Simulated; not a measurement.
**SiO (singlet): correlated methods under varied settings**

What do other methods and options give for SiO (singlet) at this geometry, and how long do they take?

Program: an electronic-structure code, Gaussian basis. Level of theory: the settings change from run to run. These are calculated values, not measurements.

14 further runs of the same task are left out: 4 that didn't finish, 10 set aside as unsound or not needed.

## (1) The system

The geometry is a PBE0/def2-TZVPD stationary point (not a proven minimum) of the parent state, kept for this charge and spin.

2 atoms, charge 0, spin multiplicity 1.

Atoms are counted from 1 here; the program's logs count them from 0.

Bond lengths: Si1–O2 1.561 Å.

## (2) CCSD(T)/def2-SVP

File in.yaml:

```yaml
crystal:
  periodic: [false, false, false]
  atoms:
    - {symbol: Si, position_ang: [0.000000, 0.000000, 0.000000]}
    - {symbol: O, position_ang: [0.000000, 0.000000, 1.560700]}
basis:
  gaussian: {orbitals: def2-SVP}
magnetization: {spin_polarized: true, initial_magnetization: 0}
hamiltonian: {xc: {name: PBE}, pseudopotentials: {relativity: scalar}}
correlation: {method: ccsd_t, electrons: all}
scf: {lower_state_search: full}
```

Command:

```
> dft run in.yaml --threads 1 --pin off --events-out ev --progress --plain --max-ram 2393MiB
```

Standard output:

```text
Functional definition: PBE
  name "PBE"
  cite "Perdew, Burke & Ernzerhof, Phys. Rev. Lett. 77, 3865 (1996) doi:10.1103/PhysRevLett.77.3865"
  parent pbe
  parameter kappa = 0.804
  parameter beta = 0.06672455060314922
  exchange = pbe_x(kappa = kappa, mu = beta*pi^2/3)
  correlation = pbe_c(beta = beta)
294 factors; integrals over basis functions are off by at most 6.0e-4 eV
mean field evaluation 1: about -9920.6225 eV, gradient 4.8e1 eV
mean field evaluation 2: about -9920.6210 eV, gradient 4.8e1 eV
mean field evaluation 4: about -9929.1112 eV, gradient 1.3e1 eV
mean field evaluation 8: about -9930.4585 eV, gradient 3.4e-1 eV
mean field evaluation 16: about -9930.4578 eV, gradient 1.0e-5 eV
mean field evaluation 32: about -9865.5788 eV, gradient 5.4e1 eV
mean field -9930.45780750 eV, -364.9375933196 hartree, gradient 1.0e-5 eV, S^2 0.000000; 0 other end points of the search recorded, 0 dependent functions left out
reference -9910.44622004 eV, -364.2021810447 hartree; 11, 11 occupied and 21, 21 virtual orbitals, 294 factors
second order -8.71107926 eV of doubles, -0.52510397 eV of singles
cycle   1  -7.65105757 eV  change     1.5e0 eV  update   2.1e-1
cycle   2  -8.32518266 eV  change   -6.7e-1 eV  update   1.3e-1
cycle   3  -8.44098206 eV  change   -1.2e-1 eV  update   1.6e-2
cycle   4  -8.44694431 eV  change   -6.0e-3 eV  update   5.2e-3
cycle   5  -8.45114237 eV  change   -4.2e-3 eV  update   1.4e-3
cycle   6  -8.45015475 eV  change    9.9e-4 eV  update   5.7e-4
cycle   7  -8.44988923 eV  change    2.7e-4 eV  update   1.8e-4
cycle   8  -8.44998737 eV  change   -9.8e-5 eV  update   5.9e-5
cycle   9  -8.44997496 eV  change    1.2e-5 eV  update   2.5e-5
perturbative correction -0.45047383 eV, -0.0165546080 hartree
Total energy: -9919.34666884 eV, -364.5292665050 hartree
Relativity: scalar
```

Run time: 1.1 s. Hardware: 1 thread of Arm Neoverse V2, shared host.

From the report: ⟨S²⟩ of the determinant 0.000 (pure singlet: 0.00); correlation -8.9004 eV; T1 0.009; largest double amplitude 0.08. The orbitals are Kohn-Sham ones, so correlation energy and T1 don't compare with those on Hartree-Fock orbitals.

## (3) CCSD(T) on UHF/cc-pVTZ

File in.yaml:

```yaml
crystal:
  periodic: [false, false, false]
  atoms:
    - {symbol: Si, position_ang: [0.000000, 0.000000, 0.000000]}
    - {symbol: O, position_ang: [0.000000, 0.000000, 1.560700]}
basis:
  gaussian: {orbitals: cc-pVTZ}
magnetization: {spin_polarized: true, initial_magnetization: 0}
correlation: {method: ccsd_t, electrons: outside_noble_gas}
scf: {omitted_lower_state_checks: [cluster_reference]}
```

Launched as before.

Standard output (excerpt; [...] marks lines left out):

```text
Functional definition: HF
  name "HF"
  cite "Fock, Z. Phys. 61, 126 (1930) doi:10.1007/BF01340294"
  parent pbe
[...]
391 factors; integrals over basis functions are off by at most 1.6e-3 eV
[...]
mean field -9900.39686242 eV, -363.8328739639 hartree, gradient 1.8e-6 eV, S^2 0.000000; 9 other end points of the search recorded, 0 dependent functions left out
6 core orbitals not correlated: weight in the atoms' cores, before any rotation towards them, 1.000 or more for the frozen orbitals, at most 0.000 for the correlated occupied ones
reference -9900.39686242 eV, -363.8328739639 hartree; 5, 5 occupied and 53, 53 virtual orbitals, 391 factors
second order -9.31814020 eV of doubles, -0.00000000 eV of singles
cycle   1  -8.77659786 eV  change    5.4e-1 eV  update   1.4e-1
[...]
cycle  11  -9.30744106 eV  change   -6.6e-7 eV  update   4.5e-6
perturbative correction -0.51606106 eV, -0.0189648941 hartree
Total energy: -9910.22036453 eV, -364.1938810080 hartree
Checks for a lower state left out: cluster_reference
```

Run time: 1.9 s. Hardware: 1 thread of Arm Neoverse V2, shared host.

From the report: ⟨S²⟩ of the determinant 0.000 (pure singlet: 0.00); correlation -9.8235 eV; T1 0.030; largest double amplitude 0.07.

## (4) CCSD on UHF/aug-cc-pVDZ

File in.yaml:

```yaml
crystal:
  periodic: [false, false, false]
  atoms:
    - {symbol: Si, position_ang: [0.000000, 0.000000, 0.000000]}
    - {symbol: O, position_ang: [0.000000, 0.000000, 1.560700]}
basis:
  gaussian: {orbitals: aug-cc-pVDZ}
magnetization: {spin_polarized: true, initial_magnetization: 0}
correlation: {method: ccsd, electrons: all}
```

The command is unchanged.

Standard output (excerpt; [...] marks lines left out):

```text
Functional definition: HF
  name "HF"
  cite "Fock, Z. Phys. 61, 126 (1930) doi:10.1007/BF01340294"
  parent pbe
[...]
499 factors; integrals over basis functions are off by at most 1.1e-3 eV
[...]
mean field -9899.48794609 eV, -363.7994719049 hartree, gradient 1.2e-6 eV, S^2 0.000000; 5 other end points of the search recorded, 0 dependent functions left out
determinant -9899.48794609 eV, -363.7994719049 hartree, with singles and doubles -9907.82935471 eV, -364.1060130176 hartree
determinant -9896.35299500 eV, -363.6842645774 hartree, with singles and doubles -9902.93159394 eV, -363.9260236293 hartree
reference -9899.48794609 eV, -363.7994719049 hartree; 11, 11 occupied and 39, 39 virtual orbitals, 499 factors
second order -8.29167718 eV of doubles, -0.00000000 eV of singles
cycle   1  -8.32255418 eV  change   -1.7e-1 eV  update   2.0e-2
[...]
cycle   9  -8.33626640 eV  change    5.0e-6 eV  update   1.5e-5
Total energy: -9907.82421249 eV, -364.1058240446 hartree
```

Wall time 3 s (1 thread of Arm Neoverse V2, shared host).

From the report: ⟨S²⟩ of the determinant 0.000 (pure singlet: 0.00); correlation -8.3363 eV; T1 0.021; largest double amplitude 0.04.

## (5) HF/6-31G

File in.yaml:

```yaml
crystal:
  periodic: [false, false, false]
  atoms:
    - {symbol: Si, position_ang: [0.000000, 0.000000, 0.000000]}
    - {symbol: O, position_ang: [0.000000, 0.000000, 1.560700]}
basis:
  gaussian: {orbitals: 6-31G}
magnetization: {spin_polarized: false}
hamiltonian: {xc: hf}
scf: {lower_state_search: off}
output: {forces: true, orbitals: {seedname: orbitals}}
```

Launched as before.

Standard output (excerpt; [...] marks lines left out):

```text
Functional definition: HF
  name "HF"
  cite "Fock, Z. Phys. 61, 126 (1930) doi:10.1007/BF01340294"
  parent pbe
[...]
216 factors; integrals over basis functions are off by at most 1.3e-4 eV
[...]
mean field -9896.86486524 eV, -363.7030754615 hartree, gradient 2.1e-6 eV, S^2 0.000000; 0 other end points of the search recorded, 0 dependent functions left out
[...]
reference -9896.86486524 eV, -363.7030754615 hartree; 11, 11 occupied and 11, 11 virtual orbitals, 216 factors
Total energy: -9896.86486524 eV, -363.7030754615 hartree
Atom 0 at     0.000000     0.000000     0.000000 Å, force     0.000000     0.000000     0.350045 eV/Å
Atom 1 at     0.000000     0.000000     1.560700 Å, force     0.000000     0.000000    -0.350045 eV/Å
Dipole moment:     0.000000     0.000000    -0.815889 e Å
Checks for a lower state left out: stability, starts, cluster_reference, orbital_swaps, neighbouring_geometries, increment
```

Wall time 0.12 s (1 thread of Arm Neoverse V2, shared host).

## (6) BCCD/aug-cc-pVDZ

File in.yaml:

```yaml
crystal:
  periodic: [false, false, false]
  atoms:
    - {symbol: Si, position_ang: [0.000000, 0.000000, 0.000000]}
    - {symbol: O, position_ang: [0.000000, 0.000000, 1.560700]}
basis:
  gaussian: {orbitals: aug-cc-pVDZ}
magnetization: {spin_polarized: true, initial_magnetization: 0}
hamiltonian: {xc: {name: B3LYP}}
correlation: {method: bccd, electrons: valence}
```

The command is unchanged.

Standard output (excerpt; [...] marks lines left out):

```text
Functional definition: B3LYP
  name "B3LYP"
  cite "Stephens, Devlin, Chabalowski & Frisch, J. Phys. Chem. 98, 11623 (1994) doi:10.1021/j100096a001"
  cite "Becke, Phys. Rev. A 38, 3098 (1988) doi:10.1103/PhysRevA.38.3098"
  cite "Lee, Yang & Parr, Phys. Rev. B 37, 785 (1988) doi:10.1103/PhysRevB.37.785"
  cite "Vosko, Wilk & Nusair, Can. J. Phys. 58, 1200 (1980) doi:10.1139/p80-159"
[...]
499 factors; integrals over basis functions are off by at most 1.1e-3 eV
[...]
mean field -9925.27038394 eV, -364.7469590198 hartree, gradient 4.0e-7 eV, S^2 0.000000; 0 other end points of the search recorded, 0 dependent functions left out
6 core orbitals not correlated: weight in the atoms' cores, before any rotation towards them, 1.000 or more for the frozen orbitals, at most 0.000 for the correlated occupied ones
reference -9899.08355084 eV, -363.7846106537 hartree; 5, 5 occupied and 39, 39 virtual orbitals, 499 factors
second order -8.64175750 eV of doubles, -0.28737638 eV of singles
cycle   1  -7.57239444 eV  change     1.3e0 eV  update   1.9e-1
[...]
cycle  12  -8.37565579 eV  change    7.0e-7 eV  update   1.7e-6
Total energy: -9907.45920664 eV, -364.0924103269 hartree
```

It took 2.2 s on 1 thread of Arm Neoverse V2, shared host.

From the report: ⟨S²⟩ of the determinant 0.000 (pure singlet: 0.00); correlation -8.3757 eV; largest double amplitude 0.05.

## (7) MP2 on RHF/aug-cc-pVDZ

File in.yaml:

```yaml
crystal:
  periodic: [false, false, false]
  atoms:
    - {symbol: Si, position_ang: [0.000000, 0.000000, 0.000000]}
    - {symbol: O, position_ang: [0.000000, 0.000000, 1.560700]}
basis:
  gaussian: {orbitals: aug-cc-pVDZ}
magnetization: {spin_polarized: false}
correlation: {method: mp2, electrons: all}
```

Launched as before.

Standard output:

```text
Functional definition: HF
  name "HF"
  cite "Fock, Z. Phys. 61, 126 (1930) doi:10.1007/BF01340294"
  parent pbe
  exchange = exact_x
  correlation = 0
499 factors; integrals over basis functions are off by at most 1.1e-3 eV
mean field evaluation 1: about -9894.1848 eV, gradient 4.9e1 eV
mean field evaluation 2: about -9894.1856 eV, gradient 4.9e1 eV
mean field evaluation 4: about -9899.4479 eV, gradient 2.8e0 eV
mean field evaluation 8: about -9899.4879 eV, gradient 1.2e-1 eV
mean field -9899.48794609 eV, -363.7994719049 hartree, gradient 2.3e-6 eV, S^2 0.000000; 0 other end points of the search recorded, 0 dependent functions left out
reference -9899.48794609 eV, -363.7994719049 hartree; 11, 11 occupied and 39, 39 virtual orbitals, 499 factors
second order -8.29167721 eV of doubles, -0.00000000 eV of singles
Total energy: -9907.77962330 eV, -364.1041854221 hartree
```

Wall time 0.27 s (1 thread of Arm Neoverse V2, shared host).

## (8) CCSD(T) on UHF/6-31++G**

File in.yaml:

```yaml
crystal:
  periodic: [false, false, false]
  atoms:
    - {symbol: Si, position_ang: [0.000000, 0.000000, 0.000000]}
    - {symbol: O, position_ang: [0.000000, 0.000000, 1.560700]}
basis:
  gaussian: {orbitals: "6-31++G**"}
magnetization: {spin_polarized: true, initial_magnetization: 0}
correlation: {method: ccsd_t, electrons: valence}
```

Launched as before.

Standard output (excerpt; [...] marks lines left out):

```text
Functional definition: HF
  name "HF"
  cite "Fock, Z. Phys. 61, 126 (1930) doi:10.1007/BF01340294"
  parent pbe
[...]
356 factors; integrals over basis functions are off by at most 8.8e-4 eV
[...]
mean field -9898.92611211 eV, -363.7788248870 hartree, gradient 6.3e-6 eV, S^2 0.000000; 7 other end points of the search recorded, 0 dependent functions left out
determinant -9898.92611211 eV, -363.7788248870 hartree, with singles and doubles -9906.52526559 eV, -364.0580886263 hartree
determinant -9895.76179286 eV, -363.6625382993 hartree, with singles and doubles -9901.59225152 eV, -363.8768037031 hartree
6 core orbitals not correlated: weight in the atoms' cores, before any rotation towards them, 1.000 or more for the frozen orbitals, at most 0.000 for the correlated occupied ones
reference -9898.92611211 eV, -363.7788248870 hartree; 5, 5 occupied and 31, 31 virtual orbitals, 356 factors
second order -7.53698224 eV of doubles, -0.00000000 eV of singles
cycle   1  -7.59892544 eV  change    2.3e-4 eV  update   1.1e-3
[...]
cycle   7  -7.59927310 eV  change   -3.9e-6 eV  update   1.9e-6
perturbative correction -0.33217372 eV, -0.0122071592 hartree
Total energy: -9906.85755894 eV, -364.0703001817 hartree
```

It took 1.5 s on 1 thread of Arm Neoverse V2, shared host.

From the report: ⟨S²⟩ of the determinant 0.000 (pure singlet: 0.00); correlation -7.9314 eV; T1 0.032; largest double amplitude 0.05.

## (9) BCCD(T) on RHF/cc-pVTZ

File in.yaml:

```yaml
crystal:
  periodic: [false, false, false]
  atoms:
    - {symbol: Si, position_ang: [0.000000, 0.000000, 0.000000]}
    - {symbol: O, position_ang: [0.000000, 0.000000, 1.560700]}
basis:
  gaussian: {orbitals: cc-pVTZ}
magnetization: {spin_polarized: false}
correlation: {method: bccd_t, electrons: valence}
scf: {omitted_lower_state_checks: [cluster_reference]}
output: {forces: true}
```

The command is unchanged.

Standard output (excerpt; [...] marks lines left out):

```text
Functional definition: HF
  name "HF"
  cite "Fock, Z. Phys. 61, 126 (1930) doi:10.1007/BF01340294"
  parent pbe
[...]
391 factors; integrals over basis functions are off by at most 1.6e-3 eV
[...]
mean field -9900.39686242 eV, -363.8328739639 hartree, gradient 1.1e-6 eV, S^2 0.000000; 0 other end points of the search recorded, 0 dependent functions left out
6 core orbitals not correlated: weight in the atoms' cores, before any rotation towards them, 1.000 or more for the frozen orbitals, at most 0.000 for the correlated occupied ones
reference -9900.39686242 eV, -363.8328739639 hartree; 5, 5 occupied and 53, 53 virtual orbitals, 391 factors
second order -9.31814024 eV of doubles, -0.00000000 eV of singles
cycle   1  -8.71500763 eV  change    6.0e-1 eV  update   1.4e-1
[...]
cycle  12  -9.25284581 eV  change   -7.4e-6 eV  update   2.2e-6
perturbative correction -0.57555522 eV, -0.0211512641 hartree
[...]
Total energy: -9910.22526344 eV, -364.1940610396 hartree
Atom 0 at     0.000000     0.000000     0.000000 Å, force    -0.000000     0.000000     1.724402 eV/Å
Atom 1 at     0.000000     0.000000     1.560700 Å, force    -0.000000    -0.000000    -1.724403 eV/Å
Dipole moment:     0.000000    -0.000000    -0.606929 e Å
Checks for a lower state left out: cluster_reference
```

It took 2.3 s on 1 thread of Arm Neoverse V2, shared host.

From the report: correlation -9.8284 eV; largest double amplitude 0.07.

## (10) NEVPT4(SD)(6,3)/STO-3G

File in.yaml:

```yaml
crystal:
  periodic: [false, false, false]
  atoms:
    - {symbol: Si, position_ang: [0.000000, 0.000000, 0.000000]}
    - {symbol: O, position_ang: [0.000000, 0.000000, 1.560700]}
basis:
  gaussian: {orbitals: STO-3G}
correlation: {method: fic_nevpt4_sd, electrons: all, active_space: {window: {electrons: 6, orbitals: 3}}}
scf: {lower_state_search: light}
```

Launched as before.

Standard output:

```text
Functional definition: HF
  name "HF"
  cite "Fock, Z. Phys. 61, 126 (1930) doi:10.1007/BF01340294"
  parent pbe
  exchange = exact_x
  correlation = 0
162 factors; integrals over basis functions are off by at most 2.6e-5 eV
mean field evaluation 1: about -9773.7977 eV, gradient 3.5e1 eV
mean field evaluation 2: about -9773.8150 eV, gradient 3.5e1 eV
mean field evaluation 4: about -9779.4479 eV, gradient 4.6e0 eV
mean field evaluation 8: about -9779.5081 eV, gradient 6.6e-5 eV
mean field -9779.50812054 eV, -359.3902946412 hartree, gradient 2.9e-6 eV, S^2 0.000000; 0 other end points of the search recorded, 0 dependent functions left out; unrestricted orbitals would lower it
reference -9779.50812054 eV, -359.3902946412 hartree; 11, 11 occupied and 3, 3 virtual orbitals, 162 factors
state -9779.50812054 eV, -359.3902946412 hartree
state -9779.50812054 eV, -359.3902946412 hartree; corrected -9783.44254000 eV, -359.5348818895 hartree
WARN: 3 active orbitals are nearly empty or full. The corrections depend on them more than the energy does, and are more stable in an active space without them
Total energy: -9783.44254000 eV, -359.5348818895 hartree
```

It took 0.27 s on 1 thread of Arm Neoverse V2, shared host.

From the report: 1 determinant; active occupations 2.00, 2.00, 2.00. The report marks this result as in doubt.

## (11) The runs in one table

 † marks a result that the program doubts.

| level | correlated | functions | energy (eV) | time |
| --- | --- | --- | --- | --- |
| CCSD(T)/def2-SVP (on PBE orbitals, relativity set) | all | 32 | -9919.3467 | 1.1 s |
| CCSD(T) on UHF/cc-pVTZ | outside noble gas | 64 | -9910.2204 | 1.9 s |
| CCSD on UHF/aug-cc-pVDZ | all | 50 | -9907.8242 | 3 s |
| HF/6-31G |  | 22 | -9896.8649 | 0.12 s |
| BCCD/aug-cc-pVDZ (on B3LYP orbitals) | valence | 50 | -9907.4592 | 2.2 s |
| MP2 on RHF/aug-cc-pVDZ | all | 50 | -9907.7796 | 0.27 s |
| CCSD(T) on UHF/6-31++G** | valence | 42 | -9906.8576 | 1.5 s |
| BCCD(T) on RHF/cc-pVTZ | valence | 64 | -9910.2253 | 2.3 s |
| NEVPT4(SD)(6,3)/STO-3G † | all | 14 | -9783.4425 | 0.27 s |

## (12) What came out

```
quantity                         value
    runs                             9
quickest              HF/6-31G, 0.12 s
 slowest  CCSD on UHF/aug-cc-pVDZ, 3 s
```

What this shows: Total energies in different bases, with other cores or another treatment of relativity can't be set against each other. CCSD on UHF/aug-cc-pVDZ took 25 times as long as HF/6-31G; the jobs differ in more than the method.
